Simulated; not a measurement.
In HSE06 in a plane-wave PAW code, KI in the rock salt structure (Fm-3m) relaxes to a = 7.144 Å. K has 6 nearest neighbours from 3.57 Å (octahedral); I has 6 nearest neighbours from 3.57 Å (octahedral).

The Kohn–Sham gap is 4.88 eV (direct). The valence maximum lies at Γ and the conduction minimum at Γ.

An equation-of-state fit gives a bulk modulus of 11.1 GPa. Bader charges are K +0.84, I -0.84 e.

Measured, for comparison: gap (eV) 6.10 [temperature not stated; as given in arXiv:cond-mat/9809176] against 4.88 (no spin–orbit coupling); B₀ (GPa) 12.7 [0 K or low temperature; 4 K; as given in Klaus Doll, Hermann Stoll, Physical review. B, Condensed matter (1998), arXiv:cond-mat/9801031] against 11.1. The calculation is for a static lattice.

The cell was relaxed with HSE06 under the symmetry of its start. The hybrid was solved on a coarse mesh, the path and, where they were found, the r²SCAN edge points; its band edges are the extreme levels among these. Spin–orbit coupling is left out wherever it is not named.

Potentials: the later of the program's two PAW sets.
